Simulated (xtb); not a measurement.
Job for xtb: GFN2-xTB on BN, 2S+1 = 3, a point of a bond scan (R = 2.307 Å).

```
$ xtb mol.xyz --gfn 2 --sp --chrg 0 --uhf 2
2

B     -0.00000000    -0.00000000    -0.76883392
N      0.00000000     0.00000000     1.53766783
```

It printed:

```
[...]
           -------------------------------------------------
          |                Calculation Setup                |
           -------------------------------------------------



molecular fragmentation (1/2 indicates fragments):
12
# atoms in fragment 1/2:     1     1
 fragment masses (1/2) :       10.81       14.01
CMA distance (Bohr)    :   4.359
constraining FC (au)   :  0.0500

           -------------------------------------------------
          |                 G F N 2 - x T B                 |
           -------------------------------------------------

        Reference                      10.1021/acs.jctc.8b01176
      * Hamiltonian:
        H0-scaling (s, p, d)           1.850000    2.230000    2.230000
        zeta-weighting                 0.500000
      * Dispersion:
        s8                             2.700000
        a1                             0.520000
        a2                             5.000000
        s9                             5.000000
      * Repulsion:
        kExp                           1.500000    1.000000
        rExp                           1.000000
      * Coulomb:
        alpha                          2.000000
        third order                    shell-resolved
        anisotropic                    true
        a3                             3.000000
        a5                             4.000000
        cn-shift                       1.200000
        cn-exp                         4.000000
        max-rad                        5.000000


          ...................................................
          :                      SETUP                      :
          :.................................................:
          :  # basis functions                   8          :
          :  # atomic orbitals                   8          :
          :  # shells                            4          :
          :  # electrons                         8          :
          :  max. iterations                   250          :
          :  Hamiltonian                  GFN2-xTB          :
          :  restarted?                      false          :
          :  GBSA solvation                  false          :
          :  PC potential                    false          :
          :  electronic temp.          300.0000000     K    :
          :  accuracy                    1.0000000          :
          :  -> integral cutoff          0.2500000E+02      :
          :  -> integral neglect         0.1000000E-07      :
          :  -> SCF convergence          0.1000000E-05 Eh   :
          :  -> wf. convergence          0.1000000E-03 e    :
          :  Broyden damping             0.4000000          :
          :  net charge                          0          :
          :  unpaired electrons                  2          :
          ...................................................

 iter      E             dE          RMSdq      gap      omega  full diag
   1     -1.3151588 -0.131516E+01  0.315E+01    2.08       0.0  T
   2     -2.3612480 -0.104609E+01  0.254E+01    2.65       1.0  T
   3     -2.5010963 -0.139848E+00  0.175E+01    2.04       1.0  T
   4     -2.6564508 -0.155354E+00  0.156E+01    1.83       1.0  T
   5     -2.9754633 -0.319012E+00  0.141E+01    1.60       1.0  T
   6     -2.5018476  0.473616E+00  0.181E+01    1.89       1.0  T
   7     -2.8894910 -0.387643E+00  0.215E+01    1.27       1.0  T
   8      2.3035384  0.519303E+01  0.697E+01    3.43       1.0  T
   9      2.3043802  0.841831E-03  0.634E+01    3.45       1.0  T
  10      2.2589278 -0.454524E-01  0.516E+01    3.89       1.0  T
  11      2.2308915 -0.280363E-01  0.441E+01    3.90       1.0  T
  12      2.0122001 -0.218691E+00  0.397E+01    3.89       1.0  T
  13     -2.4242097 -0.443641E+01  0.194E+01    2.17       1.0  T
  14      1.6254515  0.404966E+01  0.380E+01    3.78       1.0  T
  15     -2.5066310 -0.413208E+01  0.177E+01    1.98       1.0  T
  16     -2.6663906 -0.159760E+00  0.172E+01    1.94       1.0  T
  17     -2.5995894  0.668012E-01  0.171E+01    2.07       1.0  T
  18     -2.5153598  0.842296E-01  0.184E+01    2.21       1.0  T
  19     -2.4799733  0.353865E-01  0.193E+01    2.28       1.0  T
  20     -2.4993736 -0.194002E-01  0.191E+01    2.35       1.0  T
  21     -3.5979033 -0.109853E+01  0.135E+01    1.40       1.0  T
  22     -2.7652436  0.832660E+00  0.160E+01    2.04       1.0  T
  23      0.0999016  0.286515E+01  0.332E+01    2.58       1.0  T
  24     -2.4628430 -0.256274E+01  0.202E+01    2.24       1.0  T
  25     -3.2025494 -0.739706E+00  0.126E+01    1.91       1.0  T
  26      0.2158371  0.341839E+01  0.330E+01    2.78       1.0  T
  27     -2.4601197 -0.267596E+01  0.195E+01    2.24       1.0  T
  28     -3.0510025 -0.590883E+00  0.141E+01    1.99       1.0  T
  29     -0.9178434  0.213316E+01  0.281E+01    1.76       1.0  T
  30     -3.2794181 -0.236157E+01  0.130E+01    1.86       1.0  T
  31     -3.3961469 -0.116729E+00  0.133E+01   
[...]
  1.18       1.0  T
 140     -3.6223628 -0.249012E-01  0.537E+00    1.00       1.0  T
 141     -3.6140919  0.827093E-02  0.563E+00    1.16       1.0  T
 142     -3.6398332 -0.257413E-01  0.474E+00    1.02       1.0  T
 143     -3.6389485  0.884678E-03  0.466E+00    1.15       1.0  T
 144     -3.6620337 -0.230852E-01  0.346E+00    1.06       1.0  T
 145     -3.6726624 -0.106287E-01  0.218E+00    1.14       1.0  T
 146     -3.6803026 -0.764018E-02  0.804E-01    1.11       1.0  T
 147     -3.6782520  0.205058E-02  0.113E+00    1.10       1.0  T
 148     -3.6779853  0.266670E-03  0.125E+00    1.14       1.0  T
 149     -3.6767585  0.122685E-02  0.153E+00    1.09       1.0  T
 150     -3.6805685 -0.381005E-02  0.480E-01    1.12       1.0  T
 151     -3.6808011 -0.232624E-03  0.716E-02    1.12       1.0  T
 152     -3.6800092  0.791921E-03  0.613E-01    1.11       1.0  T
 153     -3.6804048 -0.395580E-03  0.508E-01    1.12       1.0  T
 154     -3.6804562 -0.514302E-04  0.437E-01    1.11       1.0  T
 155     -3.6807893 -0.333044E-03  0.132E-01    1.12       1.0  T
 156     -3.6808007 -0.114162E-04  0.412E-02    1.12       1.7  T
 157     -3.6807642  0.364643E-04  0.135E-01    1.12       1.0  T
 158     -3.6807632  0.105337E-05  0.157E-01    1.12       1.0  T
 159     -3.6807822 -0.190525E-04  0.108E-01    1.12       1.0  T
 160     -3.6807934 -0.111409E-04  0.800E-02    1.12       1.0  T
 161     -3.6808012 -0.786083E-05  0.360E-02    1.12       2.0  T
 162     -3.6808028 -0.158179E-05  0.228E-02    1.12       3.1  T
 163     -3.6808024  0.392709E-06  0.260E-02    1.12       2.7  T
 164     -3.6808035 -0.114128E-05  0.504E-03    1.12      14.0  T
 165     -3.6808035  0.558124E-07  0.735E-03    1.12       9.6  T
 166     -3.6808035 -0.557754E-07  0.501E-03    1.12      14.1  T
 167     -3.6808036 -0.453398E-07  0.444E-03    1.12      15.9  T
 168     -3.6808036 -0.625982E-09  0.285E-03    1.12      24.8  T
 169     -3.6808036 -0.216047E-07  0.121E-03    1.12      58.4  T
 170     -3.6808036 -0.236609E-09  0.416E-04    1.12     169.9  T
 171     -3.6808036 -0.636708E-09  0.948E-05    1.12     745.8  T

   *** convergence criteria satisfied after 171 iterations ***

         #    Occupation            Energy/Eh            Energy/eV
      -------------------------------------------------------------
         1        2.0000           -0.5395413             -14.6817
         2        2.0000           -0.4295061             -11.6875
         3        1.4641           -0.4015728             -10.9274
         4        1.2680           -0.4007548             -10.9051
         5        1.2680           -0.4007548             -10.9051 (HOMO)
         6                         -0.3596614              -9.7869 (LUMO)
         7                         -0.3596614              -9.7869
         8                         -0.2976526              -8.0995
      -------------------------------------------------------------
                  HL-Gap            0.0410934 Eh            1.1182 eV
             Fermi-level           -0.3909134 Eh          -10.6373 eV

 transition dipole moment (au) for excitation:           4           5
     X       Y       Z
  -0.0000  -0.0000   0.0000  total (au/Debye):    0.000   0.000
 dE (eV)             :    0.000
 oscillator strength :  0.29802E-33

 SCC (total)                   0 d,  0 h,  0 min,  0.043 sec
 SCC setup                      ...        0 min,  0.000 sec (  0.209%)
 Dispersion                     ...        0 min,  0.000 sec (  0.094%)
 classical contributions        ...        0 min,  0.000 sec (  0.046%)
 integral evaluation            ...        0 min,  0.000 sec (  0.304%)
 iterations                     ...        0 min,  0.042 sec ( 98.441%)
 molecular gradient             ...        0 min,  0.000 sec (  0.406%)
 printout                       ...        0 min,  0.000 sec (  0.466%)

         :::::::::::::::::::::::::::::::::::::::::::::::::::::
         ::                     SUMMARY                     ::
         :::::::::::::::::::::::::::::::::::::::::::::::::::::
         :: total energy              -3.680795135279 Eh    ::
         :: gradient norm              0.120142839276 Eh/a0 ::
         :: HOMO-LUMO gap              1.118207270380 eV    ::
         ::.................................................::
         :: SCC energy                -3.680803613323 Eh    ::
         :: -> isotropic ES            0.017538600824 Eh    ::
         :: -> anisotropic ES          0.000994733572 Eh    ::
         :: -> anisotropic XC          0.000904346159 Eh    ::
         :: -> dispersion             -0.000490239654 Eh    ::
         :: repulsion energy           0.000008478044 Eh    ::
         :: add. restraining           0.000000000000 Eh    ::
         :: total charge              -0.000000000652 e     ::
         :::::::::::::::::::::::::::::::::::::::::::::::::::::

           -------------------------------------------------
          |                Property Printout                |
           -------------------------------------------------

    * Orbital Energies and Occupations

         #    Occupation            Energy/Eh            Energy/eV
      -------------------------------------------------------------
         1        2.0000           -0.5395413             -14.6817
         2        2.0000           -0.4295061             -11.6875
         3        1.4641           -0.4015728             -10.9274
         4        1.2680           -0.4007548             -10.9051
         5        1.2680           -0.4007548             -10.9051 (HOMO)
         6                         -0.3596614              -9.7869 (LUMO)
         7                         -0.3596614              -9.7869
         8                         -0.2976526              -8.0995
      -------------------------------------------------------------
                  HL-Gap            0.0410934 Eh            1.1182 eV
             Fermi-level           -0.3909134 Eh          -10.6373 eV

     #   Z          covCN         q      C6AA      α(0)
     1   5 B        0.031     0.249    88.891    20.028
     2   7 N        0.031    -0.249    31.564     8.408

 Mol. C6AA /au·bohr⁶  :        220.344310
 Mol. C8AA /au·bohr⁸  :       7199.894062
 Mol. α(0) /au        :         28.436259


Wiberg/Mayer (AO) data.
largest (>0.10) Wiberg bond orders for each atom

 ---------------------------------------------------------------------------
     #   Z sym  total        # sym  WBO       # sym  WBO       # sym  WBO
 ---------------------------------------------------------------------------
     1   5 B    1.282 --     2 N    1.282
     2   7 N    1.282 --     1 B    1.282
 ---------------------------------------------------------------------------

Topologies differ in total number of bonds
Writing topology from bond orders to xtbtopo.mol

molecular dipole:
                 x           y           z       tot (Debye)
 q only:        0.000       0.000      -1.085
   full:       -0.000       0.000      -1.024       2.603
molecular quadrupole (traceless):
                xx          xy          yy          xz          yz          zz
 q only:        0.788       0.000       0.788       0.000       0.000      -1.576
  q+dip:        0.756       0.000       0.756       0.000      -0.000      -1.512
   full:        1.757      -0.000       1.757       0.000       0.000      -3.514


           -------------------------------------------------
          | TOTAL ENERGY               -3.680795135279 Eh   |
          | GRADIENT NORM               0.120142839276 Eh/α |
          | HOMO-LUMO GAP               1.118207270380 eV   |
           -------------------------------------------------

------------------------------------------------------------------------
------------------------------------------------------------------------
 total:
 SCF:
Note: The following floating-point exceptions are signalling: IEEE_UNDERFLOW_FLAG IEEE_DENORMAL
normal termination of xtb
```

The run finished.

Cost: roughly 0.08 core-seconds.
